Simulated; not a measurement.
# BSiH4 (doublet): correlated methods under varied settings at distance B1–H4 along a hydrogen transfer = 1.299 Å

Aim: run BSiH4 (doublet) at one geometry under a spread of methods and options, and see what each costs and gives.

Computed with an electronic-structure code, Gaussian basis. Level: the settings change from run to run.

6 further runs of the same task are left out: 5 that didn't finish, 1 set aside as unsound or not needed.

## 1. The geometry

The geometry derives from fragments relaxed apart (PBE0/def2-TZVP) and kept rigid, so it is no stationary point. A hydrogen atom is moved between rigid fragments.

6 atoms, charge 0, spin multiplicity 2.

Atoms are counted from 1 here; the program's logs count them from 0.

Bond lengths: B1–H2 1.193 Å, B1–H3 1.193 Å, B1–H4 1.299 Å, H4–Si5 1.705 Å, Si5–H6 1.532 Å. Angles: H2–B1–H3 120.0°, H2–B1–H4 120.0°, H3–B1–H4 120.0°, B1–H4–Si5 180.0°, H4–Si5–H6 105.0°.

## 2. CCSD(T) on ROHF/6-31G*

in.yaml

```yaml
crystal:
  periodic: [false, false, false]
  atoms:
    - {symbol: B, position_ang: [-2.047664, 0.034738, 0.000000]}
    - {symbol: H, position_ang: [-2.644397, 1.068310, 0.000000]}
    - {symbol: H, position_ang: [-2.644397, -0.998833, 0.000000]}
    - {symbol: H, position_ang: [-0.748664, 0.034738, 0.000000]}
    - {symbol: Si, position_ang: [0.956336, 0.034738, 0.000000]}
    - {symbol: H, position_ang: [1.352771, -1.444775, 0.000000]}
basis:
  gaussian: {orbitals: "6-31G*"}
magnetization: {spin_polarized: false, initial_magnetization: 1}
correlation: {method: ccsd_t, electrons: valence}
scf: {lower_state_search: light}
```

Launch:

```sh
$ dft run in.yaml --threads 1 --pin off --events-out ev --progress --plain --max-ram 2393MiB
```

Output, shortened:

```text
Functional definition: HF
  name "HF"
  cite "Fock, Z. Phys. 61, 126 (1930) doi:10.1007/BF01340294"
  parent pbe
[...]
432 factors; integrals over basis functions are off by at most 9.8e-4 eV
[...]
mean field -8592.69369905 eV, -315.7756691030 hartree, gradient 2.7e-6 eV, S^2 0.750000; 4 other end points of the search recorded, 0 dependent functions left out
[...]
determinant -8592.69369905 eV, -315.7756691030 hartree, with singles and doubles -8597.55957673 eV, -315.9544868097 hartree
determinant -8591.23000103 eV, -315.7218791932 hartree, with singles and doubles -8596.21181063 eV, -315.9049573189 hartree
determinant -8589.82068550 eV, -315.6700878025 hartree, with singles and doubles -8594.97304490 eV, -315.8594335182 hartree
6 core orbitals not correlated: weight in the atoms' cores, before any rotation towards them, 1.000 or more for the frozen orbitals, at most 0.000 for the correlated occupied ones
reference -8592.69369905 eV, -315.7756691030 hartree; 6, 5 occupied and 30, 31 virtual orbitals, 432 factors
second order -3.74652177 eV of doubles, -0.05316634 eV of singles
cycle   1  -4.86561826 eV  change    2.6e-4 eV  update   2.4e-3
[...]
cycle   9  -4.86679025 eV  change    6.7e-6 eV  update   5.0e-6
perturbative correction -0.12560682 eV, -0.0046159653 hartree
Total energy: -8597.68609612 eV, -315.9591363114 hartree
```

Wall time 1.1 s (1 thread of Intel Xeon 6975P-C, shared host).

From the report: correlation -4.9924 eV; T1 0.028; largest double amplitude 0.07.

## 3. NEVPT4(SD)(7,6)/STO-3G

in.yaml, as its differences from that of step 2:

```diff
@@ -10,5 +10,4 @@
 basis:
-  gaussian: {orbitals: "6-31G*"}
+  gaussian: {orbitals: STO-3G}
 magnetization: {spin_polarized: false, initial_magnetization: 1}
-correlation: {method: ccsd_t, electrons: valence}
-scf: {lower_state_search: light}
+correlation: {method: fic_nevpt4_sd, electrons: outside_noble_gas, active_space: {window: {electrons: 7, orbitals: 6}}}
```

Launched as before.

Output, shortened:

```text
Functional definition: HF
  name "HF"
  cite "Fock, Z. Phys. 61, 126 (1930) doi:10.1007/BF01340294"
  parent pbe
[...]
208 factors; integrals over basis functions are off by at most 5.9e-5 eV
[...]
mean field -8492.50297402 eV, -312.0937278701 hartree, gradient 2.0e-6 eV, S^2 0.750000; 8 other end points of the search recorded, 0 dependent functions left out
reference -8492.50297402 eV, -312.0937278701 hartree; 12, 11 occupied and 6, 7 virtual orbitals, 208 factors
state -8493.55566224 eV, -312.1324134485 hartree
state -8493.55566224 eV, -312.1324134485 hartree; corrected -8494.94527360 eV, -312.1834807241 hartree
state -8493.35953883 eV, -312.1252060461 hartree
state -8493.35953883 eV, -312.1252060461 hartree; corrected -8494.98767887 eV, -312.1850390891 hartree
state -8493.35953883 eV, -312.1252060461 hartree; corrected -8494.98767887 eV, -312.1850390891 hartree
the orbitals are reached from a further start. From the first start the search ends at -8493.55563238 eV, -312.1324123512 hartree
WARN: the results are in doubt because another end's mean lies 0.196 eV lower, and its corrected mean 0.042 eV higher
Total energy: -8494.98767887 eV, -312.1850390891 hartree
In doubt: another end's mean lies 0.196 eV lower, and its corrected mean 0.042 eV higher
```

Run time: 1.1 s. Hardware: 1 thread of Intel Xeon 6975P-C, shared host.

From the report: 150 determinants; active occupations 2.00, 1.98, 1.95, 1.00, 0.05, 0.02. The program marks this result as in doubt; its last lines say why.

## 4. MP2 on UHF/def2-SVP

in.yaml, as its differences from that of step 3:

```diff
@@ -10,4 +10,4 @@
 basis:
-  gaussian: {orbitals: STO-3G}
-magnetization: {spin_polarized: false, initial_magnetization: 1}
-correlation: {method: fic_nevpt4_sd, electrons: outside_noble_gas, active_space: {window: {electrons: 7, orbitals: 6}}}
+  gaussian: {orbitals: def2-SVP}
+magnetization: {spin_polarized: true, initial_magnetization: 1}
+correlation: {method: mp2, electrons: outside_noble_gas}
```

Same command.

Output, shortened:

```text
Functional definition: HF
  name "HF"
  cite "Fock, Z. Phys. 61, 126 (1930) doi:10.1007/BF01340294"
  parent pbe
[...]
520 factors; integrals over basis functions are off by at most 1.6e-3 eV
[...]
mean field -8590.22904125 eV, -315.6850945995 hartree, gradient 2.7e-6 eV, S^2 0.777472; 7 other end points of the search recorded, 0 dependent functions left out
6 core orbitals not correlated: weight in the atoms' cores, before any rotation towards them, 1.000 or more for the frozen orbitals, at most 0.000 for the correlated occupied ones
reference -8590.22904125 eV, -315.6850945995 hartree; 6, 5 occupied and 40, 41 virtual orbitals, 520 factors
second order -4.53665946 eV of doubles, -0.00000000 eV of singles
Total energy: -8594.76570071 eV, -315.8518137597 hartree
```

Run time: 0.57 s. Hardware: 1 thread of Intel Xeon 6975P-C, shared host.

From the report: ⟨S²⟩ of the determinant 0.777 (pure doublet: 0.75).

## 5. BCCD(T) on ROHF/cc-pVDZ

in.yaml, as its differences from that of step 4:

```diff
@@ -10,4 +10,5 @@
 basis:
-  gaussian: {orbitals: def2-SVP}
-magnetization: {spin_polarized: true, initial_magnetization: 1}
-correlation: {method: mp2, electrons: outside_noble_gas}
+  gaussian: {orbitals: cc-pVDZ}
+magnetization: {spin_polarized: false, initial_magnetization: 1}
+correlation: {method: bccd_t, electrons: outside_noble_gas}
+scf: {lower_state_search: off}
```

Same command.

Output, shortened:

```text
Functional definition: HF
  name "HF"
  cite "Fock, Z. Phys. 61, 126 (1930) doi:10.1007/BF01340294"
  parent pbe
[...]
488 factors; integrals over basis functions are off by at most 1.3e-3 eV
[...]
mean field -8593.24654763 eV, -315.7959859135 hartree, gradient 1.8e-6 eV, S^2 0.750000; 0 other end points of the search recorded, 0 dependent functions left out
6 core orbitals not correlated: weight in the atoms' cores, before any rotation towards them, 1.000 or more for the frozen orbitals, at most 0.000 for the correlated occupied ones
reference -8593.24654763 eV, -315.7959859135 hartree; 6, 5 occupied and 40, 41 virtual orbitals, 488 factors
second order -4.66488459 eV of doubles, -0.06071005 eV of singles
cycle   1  -5.63965807 eV  change   -9.1e-1 eV  update   7.8e-2
[...]
cycle  15  -5.97089361 eV  change    4.6e-6 eV  update   5.9e-6
perturbative correction -0.16337125 eV, -0.0060037827 hartree
Total energy: -8599.38081249 eV, -316.0214159892 hartree
Checks for a lower state left out: stability, starts, cluster_reference, orbital_swaps, neighbouring_geometries, increment
```

Run time: 1.1 s. Hardware: 1 thread of Intel Xeon 6975P-C, shared host.

From the report: correlation -6.1343 eV; largest double amplitude 0.07.

## 6. BCCD/STO-3G

in.yaml, as its differences from that of step 5:

```diff
@@ -10,5 +10,5 @@
 basis:
-  gaussian: {orbitals: cc-pVDZ}
+  gaussian: {orbitals: STO-3G}
 magnetization: {spin_polarized: false, initial_magnetization: 1}
-correlation: {method: bccd_t, electrons: outside_noble_gas}
-scf: {lower_state_search: off}
+hamiltonian: {xc: {name: B3LYP}, pseudopotentials: {relativity: none}}
+correlation: {method: bccd, electrons: valence}
```

Same command.

Output, shortened:

```text
Functional definition: B3LYP
  name "B3LYP"
  cite "Stephens, Devlin, Chabalowski & Frisch, J. Phys. Chem. 98, 11623 (1994) doi:10.1021/j100096a001"
  cite "Becke, Phys. Rev. A 38, 3098 (1988) doi:10.1103/PhysRevA.38.3098"
  cite "Lee, Yang & Parr, Phys. Rev. B 37, 785 (1988) doi:10.1103/PhysRevB.37.785"
  cite "Vosko, Wilk & Nusair, Can. J. Phys. 58, 1200 (1980) doi:10.1139/p80-159"
[...]
208 factors; integrals over basis functions are off by at most 5.9e-5 eV
[...]
mean field -8513.64117858 eV, -312.8705425595 hartree, gradient 5.1e-6 eV, S^2 0.750000; 5 other end points of the search recorded, 0 dependent functions left out
[...]
6 core orbitals not correlated: weight in the atoms' cores, before any rotation towards them, 0.999 or more for the frozen orbitals, at most 0.000 for the correlated occupied ones
reference -8491.52568202 eV, -312.0578130514 hartree; 6, 5 occupied and 6, 7 virtual orbitals, 208 factors
second order -2.30262945 eV of doubles, -0.35677014 eV of singles
cycle   1  -2.92390184 eV  change   -7.6e-1 eV  update   8.5e-2
[...]
cycle  18  -3.47913000 eV  change   -2.7e-6 eV  update   3.0e-6
WARN: these amplitudes may be one of several solutions (largest doubles amplitude 0.09, level shift 4.38 eV)
Total energy: -8495.00481202 eV, -312.1856687208 hartree
```

It took 1.2 s on 1 thread of Intel Xeon 6975P-C, shared host.

From the report: correlation -3.4791 eV; largest double amplitude 0.09. The report flags that the cluster equations may have other roots.

## 7. HF/cc-pVDZ

in.yaml, as its differences from that of step 6:

```diff
@@ -10,5 +10,5 @@
 basis:
-  gaussian: {orbitals: STO-3G}
+  gaussian: {orbitals: cc-pVDZ}
 magnetization: {spin_polarized: false, initial_magnetization: 1}
-hamiltonian: {xc: {name: B3LYP}, pseudopotentials: {relativity: none}}
-correlation: {method: bccd, electrons: valence}
+hamiltonian: {xc: hf}
+output: {forces: true, orbitals: {seedname: orbitals}}
```

Launched as before.

Output, shortened:

```text
Functional definition: HF
  name "HF"
  cite "Fock, Z. Phys. 61, 126 (1930) doi:10.1007/BF01340294"
  parent pbe
[...]
488 factors; integrals over basis functions are off by at most 1.3e-3 eV
[...]
mean field -8593.24654763 eV, -315.7959859135 hartree, gradient 2.6e-5 eV, S^2 0.750000; 0 other end points of the search recorded, 0 dependent functions left out
[...]
reference -8593.24654763 eV, -315.7959859135 hartree; 12, 11 occupied and 40, 41 virtual orbitals, 488 factors
Total energy: -8593.24654763 eV, -315.7959859135 hartree
Atom 0 at    -2.047664     0.034738     0.000000 Å, force     0.750851    -0.380492    -0.000000 eV/Å
Atom 1 at    -2.644397     1.068310     0.000000 Å, force     0.440678     0.151936    -0.000000 eV/Å
Atom 2 at    -2.644397    -0.998833     0.000000 Å, force     0.276112    -0.094700     0.000000 eV/Å
Atom 3 at    -0.748664     0.034738     0.000000 Å, force    -2.766618    -0.140164    -0.000000 eV/Å
Atom 4 at     0.956336     0.034738     0.000000 Å, force     1.940635     0.605824     0.000000 eV/Å
Atom 5 at     1.352771    -1.444775     0.000000 Å, force    -0.641657    -0.142404     0.000000 eV/Å
Dipole moment:    -0.535947    -0.065375    -0.000000 e Å
```

It took 0.42 s on 1 thread of Intel Xeon 6975P-C, shared host.

## 8. CCSD(T)/6-31G*

in.yaml, as its differences from that of step 7:

```diff
@@ -10,5 +10,6 @@
 basis:
-  gaussian: {orbitals: cc-pVDZ}
+  gaussian: {orbitals: "6-31G*"}
 magnetization: {spin_polarized: false, initial_magnetization: 1}
-hamiltonian: {xc: hf}
-output: {forces: true, orbitals: {seedname: orbitals}}
+hamiltonian: {xc: {name: PBE}}
+correlation: {method: ccsd_t, electrons: outside_noble_gas}
+scf: {lower_state_search: full}
```

The command is unchanged.

Output, shortened:

```text
Functional definition: PBE
  name "PBE"
  cite "Perdew, Burke & Ernzerhof, Phys. Rev. Lett. 77, 3865 (1996) doi:10.1103/PhysRevLett.77.3865"
  parent pbe
[...]
432 factors; integrals over basis functions are off by at most 9.8e-4 eV
[...]
mean field -8608.71512042 eV, -316.3644454787 hartree, gradient 6.6e-6 eV, S^2 0.750000; 8 other end points of the search recorded, 0 dependent functions left out
[...]
6 core orbitals not correlated: weight in the atoms' cores, before any rotation towards them, 1.000 or more for the frozen orbitals, at most 0.000 for the correlated occupied ones
reference -8591.78648876 eV, -315.7423297401 hartree; 6, 5 occupied and 30, 31 virtual orbitals, 432 factors
second order -4.36392194 eV of doubles, -0.48307353 eV of singles
cycle   1  -5.25908542 eV  change   -4.2e-1 eV  update   8.1e-2
[...]
cycle  12  -5.61566888 eV  change    7.3e-6 eV  update   1.1e-5
perturbative correction -0.17126654 eV, -0.0062939293 hartree
Total energy: -8597.57342419 eV, -315.9549956943 hartree
```

Run time: 2.9 s. Hardware: 1 thread of Intel Xeon 6975P-C, shared host.

From the report: correlation -5.7869 eV; T1 0.054; largest double amplitude 0.07. The orbitals are Kohn-Sham ones, so correlation energy and T1 don't compare with those on Hartree-Fock orbitals.

## 9. All runs side by side

Where basis and cores are those of an earlier UCCSDT(Q)/cc-pVDZ run (-8599.4295 eV), and the state is the same kind, the miss against it is given. † marks a result that the program doubts.

```
                            level         correlated  functions  energy (eV)  from UCCSDT(Q) (meV)    time
           CCSD(T) on ROHF/6-31G*            valence         42   -8597.6861                         1.1 s
         NEVPT4(SD)(7,6)/STO-3G †  outside noble gas         18   -8494.9877                         1.1 s
              MP2 on UHF/def2-SVP  outside noble gas         52   -8594.7657                        0.57 s
          BCCD(T) on ROHF/cc-pVDZ  outside noble gas         52   -8599.3808                  48.7   1.1 s
BCCD/STO-3G (on B3LYP orbitals) †            valence         18   -8495.0048                         1.2 s
                       HF/cc-pVDZ                            52   -8593.2465                6183.0  0.42 s
 CCSD(T)/6-31G* (on PBE orbitals)  outside noble gas         42   -8597.5734                         2.9 s
```

## 10. Outcome

| quantity | value |
| --- | --- |
| runs | 7 |
| quickest | HF/cc-pVDZ, 0.42 s |
| slowest | CCSD(T)/6-31G* (on PBE orbitals), 2.9 s |

In words: Total energies in different bases, with other cores or another treatment of relativity can't be set against each other. CCSD(T)/6-31G* (on PBE orbitals) took 7 times as long as HF/cc-pVDZ; the jobs differ in more than the method. Hartree-Fock, CASSCF and CASCI lack dynamic correlation by design.
